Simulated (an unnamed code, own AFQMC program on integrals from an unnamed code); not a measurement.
# CN (doublet): AFQMC on the coupled-cluster ladder as a free ligand, def2-TZVP

Aim: compute CN (doublet) with auxiliary-field quantum Monte Carlo on the same integrals as coupled cluster, and set the energies side by side.

Program: unnamed code, Gaussian basis, and an in-house AFQMC program on its integrals; all values are calculated. Level of theory: def2-TZVP, frozen cores. These are calculated values, not measurements.

To be run: PBE (unrestricted); r2SCAN (unrestricted); PBE0 (unrestricted); B3LYP (unrestricted); wB97M-V (unrestricted); B2PLYP (unrestricted); CCSD(T) on UHF; CCSDT(Q) on UHF; Phaseless AFQMC, CISD trial on UHF; Phaseless AFQMC, single-determinant trial on UHF.

1 further run of the same task is left out (it didn't finish).

## Step 1: The geometry

The geometry is a PBE0/def2-SVP stationary point (not a proven minimum).

2 atoms, charge 0, spin multiplicity 2.

Atoms are counted from 1 here; the program's logs count them from 0.

Bond lengths: C1–N2 1.167 Å.

## Step 2: PBE (unrestricted)

in.yaml reads:

```yaml
crystal:
  periodic: [false, false, false]
  atoms:
    - {symbol: C, position_ang: [1.245941, -1.603530, 0.724709]}
    - {symbol: N, position_ang: [1.574859, -2.719070, 0.822291]}
basis:
  gaussian: {orbitals: def2-TZVP}
magnetization: {spin_polarized: true, initial_magnetization: 1}
hamiltonian: {xc: {name: PBE}}
output: {orbitals: {seedname: orbitals}}
```

The run is started by

```bash
dft run in.yaml --threads 1 --pin off --events-out ev --progress --plain --max-ram 5632MiB --backend cpu
```

Standard output:

```text
Functional definition: PBE
  name "PBE"
  cite "Perdew, Burke & Ernzerhof, Phys. Rev. Lett. 77, 3865 (1996) doi:10.1103/PhysRevLett.77.3865"
  parent pbe
  parameter kappa = 0.804
  parameter beta = 0.06672455060314922
  exchange = pbe_x(kappa = kappa, mu = beta*pi^2/3)
  correlation = pbe_c(beta = beta)
335 factors; their error is unknown
mean field evaluation 1: about -2515.6224 eV, gradient 3.7e1 eV
mean field evaluation 2: about -2469.6953 eV, gradient 9.6e1 eV
mean field evaluation 4: about -2520.8486 eV, gradient 4.2e0 eV
mean field evaluation 8: about -2520.9300 eV, gradient 5.2e-2 eV
mean field evaluation 16: about -2520.9284 eV, gradient 5.1e-5 eV
mean field evaluation 32: about -2520.9284 eV, gradient 5.1e-5 eV
mean field -2520.92835080 eV, -92.6424081454 hartree, gradient 5.1e-5 eV, S^2 0.755727; 3 other end points of the search recorded, 0 dependent functions left out
reference -2520.92837434 eV, -92.6424090102 hartree; 7, 6 occupied and 55, 56 virtual orbitals, 335 factors
Total energy: -2520.92837434 eV, -92.6424090102 hartree
```

Wall time 0.81 s (1 thread of AMD EPYC 7R13 (Zen 3), shared host); peak memory 1.6 GiB.

From the report: ⟨S²⟩ of the determinant 0.756 (pure doublet: 0.75).

## Step 3: r2SCAN (unrestricted)

in.yaml: that of step 2 with these lines changed.

```diff
@@ -8,3 +8,2 @@
 magnetization: {spin_polarized: true, initial_magnetization: 1}
-hamiltonian: {xc: {name: PBE}}
-output: {orbitals: {seedname: orbitals}}
+hamiltonian: {xc: {name: r2SCAN}}
```

Same command.

Standard output:

```text
Functional definition: r2SCAN
  name "r2SCAN"
  cite "Furness, Kaplan, Ning, Perdew & Sun, J. Phys. Chem. Lett. 11, 8208 (2020) doi:10.1021/acs.jpclett.0c02405"
  cite "Furness, Kaplan, Ning, Perdew & Sun, J. Phys. Chem. Lett. 11, 9248 (2020) doi:10.1021/acs.jpclett.0c03077"
  parent r2scan
  parameter k0 = 0.174
  parameter k1 = 0.065
  parameter a1 = 4.9479
  exchange = r2scan_x(k0 = k0, k1 = k1, a1 = a1)
  correlation = r2scan_c
335 factors; their error is unknown
mean field evaluation 1: about -2517.9893 eV, gradient 3.4e1 eV
mean field evaluation 2: about -2481.9096 eV, gradient 8.7e1 eV
mean field evaluation 4: about -2522.3939 eV, gradient 2.7e0 eV
mean field evaluation 8: about -2522.4333 eV, gradient 1.4e-1 eV
mean field evaluation 16: about -2522.4317 eV, gradient 1.3e-4 eV
mean field -2522.43171469 eV, -92.6976557493 hartree, gradient 1.5e-5 eV, S^2 0.764178; 0 other end points of the search recorded, 0 dependent functions left out
reference -2522.43172213 eV, -92.6976560227 hartree; 7, 6 occupied and 55, 56 virtual orbitals, 335 factors
Total energy: -2522.43172213 eV, -92.6976560227 hartree
```

Wall time 1 s (1 thread of AMD EPYC 7R13 (Zen 3), shared host); peak memory 1.6 GiB.

From the report: ⟨S²⟩ of the determinant 0.764 (pure doublet: 0.75).

## Step 4: PBE0 (unrestricted)

in.yaml: that of step 3 with these lines changed.

```diff
@@ -8,2 +8,3 @@
 magnetization: {spin_polarized: true, initial_magnetization: 1}
-hamiltonian: {xc: {name: r2SCAN}}
+hamiltonian: {xc: {name: PBE0}}
+output: {orbitals: {seedname: orbitals}}
```

Launched as before.

Standard output:

```text
Functional definition: PBE0
  name "PBE0"
  cite "Adamo & Barone, J. Chem. Phys. 110, 6158 (1999) doi:10.1063/1.478522"
  cite "Perdew, Burke & Ernzerhof, Phys. Rev. Lett. 77, 3865 (1996) doi:10.1103/PhysRevLett.77.3865"
  parent pbe
  parameter a = 0.25
  parameter kappa = 0.804
  parameter beta = 0.06672455060314922
  exchange = (1 - a)*pbe_x(kappa = kappa, mu = beta*pi^2/3) + a*exact_x
  correlation = pbe_c(beta = beta)
335 factors; their error is unknown
mean field evaluation 1: about -2517.3468 eV, gradient 2.9e1 eV
mean field evaluation 2: about -2498.0458 eV, gradient 7.0e1 eV
mean field evaluation 4: about -2520.6569 eV, gradient 1.5e0 eV
mean field evaluation 8: about -2520.6767 eV, gradient 3.0e-2 eV
mean field evaluation 16: about -2520.6889 eV, gradient 1.4e-5 eV
mean field -2520.68888984 eV, -92.6336081173 hartree, gradient 1.4e-5 eV, S^2 0.763725; 1 other end points of the search recorded, 0 dependent functions left out
reference -2520.68890837 eV, -92.6336087982 hartree; 7, 6 occupied and 55, 56 virtual orbitals, 335 factors
Total energy: -2520.68890837 eV, -92.6336087982 hartree
```

It took 0.51 s on 1 thread of AMD EPYC 7R13 (Zen 3), shared host; peak memory 1.6 GiB.

From the report: ⟨S²⟩ of the determinant 0.764 (pure doublet: 0.75).

## Step 5: B3LYP (unrestricted)

in.yaml: that of step 4 with these lines changed.

```diff
@@ -8,3 +8,2 @@
 magnetization: {spin_polarized: true, initial_magnetization: 1}
-hamiltonian: {xc: {name: PBE0}}
-output: {orbitals: {seedname: orbitals}}
+hamiltonian: {xc: {name: B3LYP}}
```

Same command.

Standard output (excerpt; [...] marks lines left out):

```text
Functional definition: B3LYP
  name "B3LYP"
  cite "Stephens, Devlin, Chabalowski & Frisch, J. Phys. Chem. 98, 11623 (1994) doi:10.1021/j100096a001"
  cite "Becke, Phys. Rev. A 38, 3098 (1988) doi:10.1103/PhysRevA.38.3098"
  cite "Lee, Yang & Parr, Phys. Rev. B 37, 785 (1988) doi:10.1103/PhysRevB.37.785"
  cite "Vosko, Wilk & Nusair, Can. J. Phys. 58, 1200 (1980) doi:10.1139/p80-159"
[...]
335 factors; their error is unknown
[...]
mean field -2523.82760785 eV, -92.7489538768 hartree, gradient 1.4e-5 eV, S^2 0.758282; 1 other end points of the search recorded, 0 dependent functions left out
reference -2523.82776526 eV, -92.7489596612 hartree; 7, 6 occupied and 55, 56 virtual orbitals, 335 factors
Total energy: -2523.82776526 eV, -92.7489596612 hartree
```

Wall time 0.57 s (1 thread of AMD EPYC 7R13 (Zen 3), shared host); peak memory 1.6 GiB.

From the report: ⟨S²⟩ of the determinant 0.758 (pure doublet: 0.75).

## Step 6: wB97M-V (unrestricted)

in.yaml: that of step 5 with these lines changed.

```diff
@@ -8,2 +8,3 @@
 magnetization: {spin_polarized: true, initial_magnetization: 1}
-hamiltonian: {xc: {name: B3LYP}}
+hamiltonian: {xc: {name: wB97M-V}}
+output: {orbitals: {seedname: orbitals}}
```

Same command.

Standard output (excerpt; [...] marks lines left out):

```text
Functional definition: wB97M-V
  name "wB97M-V"
  cite "Mardirossian & Head-Gordon, J. Chem. Phys. 144, 214110 (2016) doi:10.1063/1.4952647"
  cite "Becke, J. Chem. Phys. 107, 8554 (1997) doi:10.1063/1.475007"
  cite "Vydrov & Van Voorhis, J. Chem. Phys. 133, 244103 (2010) doi:10.1063/1.3521275"
  # Of w^i u^j: cxij and so on, Table III.
[...]
  gx(w, u) = 1 - cx + cx01*u + cx10*w
  gss(w, u) = css00 + css04*u^4 + css10*w + css20*w^2 + css43*w^4*u^3
  gos(w, u) = cos00 + cos10*w + (cos20 + cos21*u)*w^2 + (cos60 + cos61*u)*w^6
[...]
      + integral(e_c_pw_mod_opposite_spin*gos(b97_w_opposite, b97_u_opposite)) + vv10(b, c)
335 factors; their error is unknown
69 factors; integrals over basis functions are off by at most 5.3e-5 eV
[...]
mean field -2523.01097527 eV, -92.7189431829 hartree, gradient 1.7e-5 eV, S^2 0.760414; 1 other end points of the search recorded, 0 dependent functions left out
reference -2523.01100191 eV, -92.7189441618 hartree; 7, 6 occupied and 55, 56 virtual orbitals, 335 factors
Total energy: -2523.01100191 eV, -92.7189441618 hartree
```

It took 3.2 s on 1 thread of AMD EPYC 7R13 (Zen 3), shared host; peak memory 1.6 GiB.

From the report: ⟨S²⟩ of the determinant 0.760 (pure doublet: 0.75).

## Step 7: B2PLYP (unrestricted)

in.yaml: that of step 6 with these lines changed.

```diff
@@ -8,3 +8,3 @@
 magnetization: {spin_polarized: true, initial_magnetization: 1}
-hamiltonian: {xc: {name: wB97M-V}}
-output: {orbitals: {seedname: orbitals}}
+hamiltonian: {xc: {name: B2PLYP}}
+correlation: {electrons: outside_noble_gas}
```

The command is unchanged.

Standard output (excerpt; [...] marks lines left out):

```text
Functional definition: B2PLYP
  name "B2PLYP"
  cite "Grimme, J. Chem. Phys. 124, 034108 (2006) doi:10.1063/1.2148954"
  cite "Becke, Phys. Rev. A 38, 3098 (1988) doi:10.1103/PhysRevA.38.3098"
  cite "Lee, Yang & Parr, Phys. Rev. B 37, 785 (1988) doi:10.1103/PhysRevB.37.785"
[...]
393 factors; integrals over basis functions are off by at most 1.3e-3 eV
[...]
mean field -2519.00205763 eV, -92.5716181771 hartree, gradient 2.6e-6 eV, S^2 0.789135; 2 other end points of the search recorded, 0 dependent functions left out
2 core orbitals not correlated: weight in the atoms' cores, before any rotation towards them, 1.000 or more for the frozen orbitals, at most 0.000 for the correlated occupied ones
reference -2519.00215989 eV, -92.5716219348 hartree; 5, 4 occupied and 55, 56 virtual orbitals, 393 factors
second order -11.15621265 eV of doubles, -0.00000000 eV of singles
Total energy: -2522.01433730 eV, -92.6823174132 hartree
```

Run time: 0.84 s. Hardware: 1 thread of AMD EPYC 7R13 (Zen 3), shared host; peak memory 1.6 GiB.

From the report: ⟨S²⟩ of the determinant 0.789 (pure doublet: 0.75).

## Step 8: CCSD(T) on UHF

in.yaml: that of step 7 with these lines changed.

```diff
@@ -8,3 +8,2 @@
 magnetization: {spin_polarized: true, initial_magnetization: 1}
-hamiltonian: {xc: {name: B2PLYP}}
-correlation: {electrons: outside_noble_gas}
+correlation: {method: ccsd_t, electrons: outside_noble_gas, hamiltonian_folder: ham}
```

The run is started by

```bash
dft run in.yaml --threads 1 --pin off --events-out ev --progress --plain --max-ram 16896MiB --backend cuda --devices 0, --max-vram 18GiB
```

Standard output (excerpt; [...] marks lines left out):

```text
Functional definition: HF
  name "HF"
  cite "Fock, Z. Phys. 61, 126 (1930) doi:10.1007/BF01340294"
  parent pbe
[...]
393 factors; integrals over basis functions are off by at most 1.3e-3 eV
[...]
mean field -2509.94393568 eV, -92.2387383350 hartree, gradient 3.4e-6 eV, S^2 1.141144; 7 other end points of the search recorded, 0 dependent functions left out
determinant -2509.94393568 eV, -92.2387383350 hartree, with singles and doubles -2518.37088562 eV, -92.5484230334 hartree
determinant -2509.55089122 eV, -92.2242942178 hartree, with singles and doubles -2517.82481132 eV, -92.5283551732 hartree
determinant -2509.49046497 eV, -92.2220735940 hartree, with singles and doubles -2518.32609561 eV, -92.5467770310 hartree
determinant -2509.45068690 eV, -92.2206117769 hartree, with singles and doubles -2517.35322158 eV, -92.5110245699 hartree
determinant -2509.94393568 eV, -92.2387383350 hartree, with singles and doubles -2518.41328042 eV, -92.5499810137 hartree
determinant -2509.55089122 eV, -92.2242942178 hartree, with singles and doubles -2518.35446278 eV, -92.5478195050 hartree
determinant -2509.49046497 eV, -92.2220735940 hartree, with singles and doubles -2518.40466286 eV, -92.5496643242 hartree
2 core orbitals not correlated: weight in the atoms' cores, before any rotation towards them, 1.000 or more for the frozen orbitals, at most 0.000 for the correlated occupied ones
reference -2509.94393568 eV, -92.2387383350 hartree; 5, 4 occupied and 55, 56 virtual orbitals, 393 factors
second order -7.45717356 eV of doubles, -0.00000000 eV of singles
cycle   1  -8.46934261 eV  change    2.1e-6 eV  update   3.4e-6
perturbative correction -0.49476550 eV, -0.0181822967 hartree
Total energy: -2518.90804378 eV, -92.5681632318 hartree
```

Wall time 10 s (1 × NVIDIA H100 80GB HBM3 with 1 thread of AMD EPYC 7R13 (Zen 3), shared host); peak host memory 1.6 GiB.

From the report: ⟨S²⟩ of the determinant 1.141 (pure doublet: 0.75); correlation -8.9641 eV; T1 0.088; largest double amplitude 0.08.

This run also writes the integrals to the folder ham.

## Step 9: CCSDT(Q) on UHF

in.yaml: that of step 8 with these lines changed.

```diff
@@ -8,2 +8,2 @@
 magnetization: {spin_polarized: true, initial_magnetization: 1}
-correlation: {method: ccsd_t, electrons: outside_noble_gas, hamiltonian_folder: ham}
+correlation: {method: ccsdt_q, electrons: outside_noble_gas}
```

Launched as before.

Standard output (excerpt; [...] marks lines left out):

```text
Functional definition: HF
  name "HF"
  cite "Fock, Z. Phys. 61, 126 (1930) doi:10.1007/BF01340294"
  parent pbe
[...]
742 factors; integrals over basis functions are off by at most 1.9e-7 eV
[...]
mean field -2509.94393999 eV, -92.2387384934 hartree, gradient 2.5e-6 eV, S^2 1.141144; 7 other end points of the search recorded, 0 dependent functions left out
determinant -2509.94393999 eV, -92.2387384934 hartree, with singles and doubles -2518.37089197 eV, -92.5484232666 hartree
determinant -2509.55089531 eV, -92.2242943680 hartree, with singles and doubles -2517.82482292 eV, -92.5283555994 hartree
determinant -2509.49046918 eV, -92.2220737485 hartree, with singles and doubles -2518.32610403 eV, -92.5467773404 hartree
determinant -2509.45069099 eV, -92.2206119270 hartree, with singles and doubles -2517.35323116 eV, -92.5110249219 hartree
determinant -2509.94393999 eV, -92.2387384934 hartree, with singles and doubles -2518.41327860 eV, -92.5499809467 hartree
determinant -2509.55089531 eV, -92.2242943680 hartree, with singles and doubles -2518.35446111 eV, -92.5478194438 hartree
determinant -2509.49046918 eV, -92.2220737485 hartree, with singles and doubles -2518.40466016 eV, -92.5496642247 hartree
2 core orbitals not correlated: weight in the atoms' cores, before any rotation towards them, 1.000 or more for the frozen orbitals, at most 0.000 for the correlated occupied ones
reference -2509.94393999 eV, -92.2387384934 hartree; 5, 4 occupied and 55, 56 virtual orbitals, 742 factors
second order -7.45717819 eV of doubles, -0.00000000 eV of singles
cycle   1  -7.49102066 eV  change   -3.4e-2 eV  update   1.3e-1
[...]
cycle  23  -9.02892837 eV  change   -3.4e-7 eV  update   2.4e-7
perturbative correction -0.06304907 eV, -0.0023170106 hartree
Total energy: -2519.03591743 eV, -92.5728625016 hartree
```

It took 18 s on 1 × NVIDIA H100 80GB HBM3 with 1 thread of AMD EPYC 7R13 (Zen 3), shared host; peak host memory 1.6 GiB.

From the report: ⟨S²⟩ of the determinant 1.141 (pure doublet: 0.75); correlation -9.0920 eV; T1 0.098; largest double amplitude 0.09.

## Step 10: Phaseless AFQMC, CISD trial on UHF

It reads the integrals that the CCSD(T) run on this determinant wrote.

The run is started by

```bash
afqmc ham --method phaseless --trial cisd --walkers 4000 --populations 20 --least-time 60 --time-step 0.005 --steps-per-block 50 --equilibration-blocks 28 --max-blocks 4000 --target-error 0.00011 --factor-cut 1e-05 --start spin_pure --seed 6840 --release-times 0.24,0.5,1,1.5 --release-step 0.02 --release-every 3 --taylor-order 6
```

Standard output:

```text
orbitals 60  electrons 5 4  factors 393 of 393
reference energy -92.23873834 Eh
CCSD correlation -0.31124275 Eh in 16 cycles, weight of the determinant in the CISD state 0.7587
energy of the start -92.521314 Eh
 block  time / (1/Eh)  mean weight  energy / Eh
     1     0.250  1.0000  -92.539381
     2     0.500  1.0003  -92.551136
     3     0.750  0.9999  -92.558120
     4     1.000  1.0001  -92.562180
     5     1.250  1.0000  -92.563085
     6     1.500  1.0002  -92.565443
     7     1.750  1.0002  -92.568065
     8     2.000  1.0001  -92.569646
     9     2.250  1.0003  -92.569699
    10     2.500  0.9998  -92.570868
    13     3.250  0.9997  -92.568425
    16     4.000  1.0002  -92.568877
    19     4.750  1.0001  -92.568401
    22     5.500  1.0002  -92.570651
    25     6.250  1.0000  -92.572144
    28     7.000  1.0000  -92.569074
    31     7.750  0.9998  -92.570793
    34     8.500  0.9999  -92.569319
    37     9.250  1.0003  -92.568753
    40    10.000  0.9999  -92.570674
    43    10.750  0.9997  -92.570392
    46    11.500  1.0002  -92.571705
    49    12.250  0.9998  -92.571231
    52    13.000  0.9997  -92.568849
    55    13.750  1.0005  -92.570707
    58    14.500  1.0001  -92.569157
    61    15.250  1.0001  -92.570158
    64    16.000  0.9997  -92.573055
    67    16.750  0.9999  -92.571659
    70    17.500  0.9997  -92.571518
    73    18.250  0.9998  -92.569931
    76    19.000  0.9998  -92.574357
    79    19.750  1.0001  -92.567902
    82    20.500  1.0000  -92.567183
    85    21.250  0.9999  -92.572624
    88    22.000  0.9998  -92.570693
    91    22.750  1.0006  -92.570580
    94    23.500  1.0001  -92.570609
    97    24.250  0.9999  -92.573598
   100    25.000  0.9998  -92.572071
   103    25.750  0.9999  -92.567674
   106    26.500  1.0001  -92.566399
   109    27.250  1.0004  -92.570242
   112    28.000  0.9998  -92.571722
   115    28.750  0.9998  -92.572590
   118    29.500  0.9994  -92.571705
   121    30.250  1.0002  -92.573916
   124    31.000  1.0005  -92.569924
   127    31.750  0.9999  -92.573294
   130    32.500  0.9996  -92.572931
   133    33.250  1.0005  -92.568507
   136    34.000  1.0002  -92.568026
   139    34.750  1.0000  -92.570173
   142    35.500  0.9999  -92.569572
   145    36.250  0.9995  -92.572008
   148    37.000  0.9999  -92.570873
   151    37.750  1.0000  -92.571434
error from the spread of 20 populations
released: time / (1/Eh)  energy / Eh  error  mean overlap
  0.24  -92.571154  0.000180  0.9981
  0.50  -92.579920  0.007957  0.9950
  1.00  -92.572468  0.000353  0.9913
  1.50  -92.572354  0.000294  0.9929
energy -92.570663 +/- 0.000306 Eh
```

Energy -2518.9761 ± 0.0083 eV. Caveats: constraint bias not in the error; error above the target.

## Step 11: Phaseless AFQMC, single-determinant trial on UHF

It reads the integrals that the CCSD(T) run on this determinant wrote.

The run is started by

```bash
afqmc ham --method phaseless --trial hf --walkers 4000 --populations 20 --least-time 40 --time-step 0.005 --steps-per-block 20 --equilibration-blocks 112 --max-blocks 4000 --target-error 0.00054 --factor-cut 1e-05 --start spin_pure --seed 9243 --taylor-order 6
```

Standard output:

```text
orbitals 60  electrons 5 4  factors 393 of 393
reference energy -92.23873834 Eh
CCSD correlation -0.31124275 Eh in 16 cycles, weight of the determinant in the CISD state 0.7587
energy of the start -92.253246 Eh
 block  time / (1/Eh)  mean weight  energy / Eh
     1     0.100  1.0017  -92.346891
     2     0.200  1.0022  -92.405027
     3     0.300  1.0023  -92.444141
     4     0.400  1.0020  -92.470145
     5     0.500  1.0017  -92.491926
     6     0.600  1.0017  -92.509037
     7     0.700  1.0014  -92.517764
     8     0.800  1.0011  -92.527539
     9     0.900  1.0006  -92.532727
    10     1.000  1.0004  -92.533090
    12     1.200  1.0004  -92.541369
    23     2.300  0.9999  -92.556660
    34     3.400  1.0000  -92.561738
    45     4.500  1.0001  -92.568691
    56     5.600  0.9998  -92.571307
    67     6.700  1.0001  -92.566765
    78     7.800  1.0004  -92.567685
    89     8.900  0.9998  -92.566831
   100    10.000  1.0002  -92.570643
   111    11.100  1.0001  -92.563768
   122    12.200  1.0003  -92.571471
   133    13.300  0.9993  -92.577747
   144    14.400  1.0010  -92.570775
   155    15.500  1.0001  -92.581602
   166    16.600  1.0000  -92.574396
   177    17.700  0.9999  -92.564306
   188    18.800  0.9995  -92.568136
   199    19.900  0.9999  -92.583748
   210    21.000  0.9997  -92.570116
   221    22.100  0.9998  -92.587390
   232    23.200  0.9998  -92.583670
   243    24.300  0.9997  -92.581562
   254    25.400  0.9997  -92.580777
   265    26.500  1.0001  -92.579589
   276    27.600  1.0005  -92.582649
   287    28.700  0.9997  -92.578820
   298    29.800  0.9998  -92.571402
   309    30.900  0.9996  -92.575042
   320    32.000  1.0004  -92.574329
   331    33.100  1.0002  -92.577263
   342    34.200  1.0004  -92.579835
   353    35.300  0.9994  -92.574134
   364    36.400  1.0003  -92.580406
   375    37.500  1.0003  -92.583698
   386    38.600  1.0002  -92.577462
   397    39.700  1.0003  -92.590123
   408    40.800  1.0000  -92.572647
   419    41.900  0.9999  -92.580858
   430    43.000  1.0001  -92.583635
   441    44.100  0.9999  -92.570998
   452    45.200  1.0004  -92.579815
error from the spread of 20 populations
energy -92.577370 +/- 0.001045 Eh
```

Energy -2519.1586 ± 0.0284 eV. Caveats: constraint bias not in the error; error above the target.

## Step 12: All levels side by side

On the UHF determinant, counted from CCSDT(Q) (a yardstick, not exact):

```csv
level,energy (eV),from CCSDT(Q) (kcal/mol),statistical error (kcal/mol)
HF,-2509.9439,+209.67,
MP2,-2517.4011,+37.70,
CCSD,-2518.4133,+14.36,
CCSD(T),-2518.9080,+2.95,
CCSDT(Q),-2519.0359,0.00,
"Phaseless AFQMC, CISD trial, step 0.005, 4000 walkers",-2518.9761,+1.38,0.19
"Phaseless AFQMC, single-determinant trial, step 0.005, 4000 walkers",-2519.1586,-2.83,0.66
```

The functionals' totals stand on their own zeros and serve differences with other points: PBE -2520.928 eV; r2SCAN -2522.432 eV; PBE0 -2520.689 eV; B3LYP -2523.828 eV; wB97M-V -2523.011 eV; B2PLYP -2522.014 eV.

## Step 13: Summary of results

| quantity | value |
| --- | --- |
| CCSD(T) on UHF from CCSDT(Q) | +2.95 kcal/mol |
| Phaseless AFQMC, CISD trial on UHF from CCSDT(Q) | +1.38 ± 0.19 kcal/mol |
| Phaseless AFQMC, single-determinant trial on UHF from CCSDT(Q) | -2.83 ± 0.66 kcal/mol |

In words: On UHF the phaseless walk with the CISD trial lies +1.38 kcal/mol from CCSDT(Q), 7 times its error bar. A single-determinant trial moves the result by -4.21 kcal/mol. Error bars are statistical and leave out the constraint, the time step and what remains of the start.
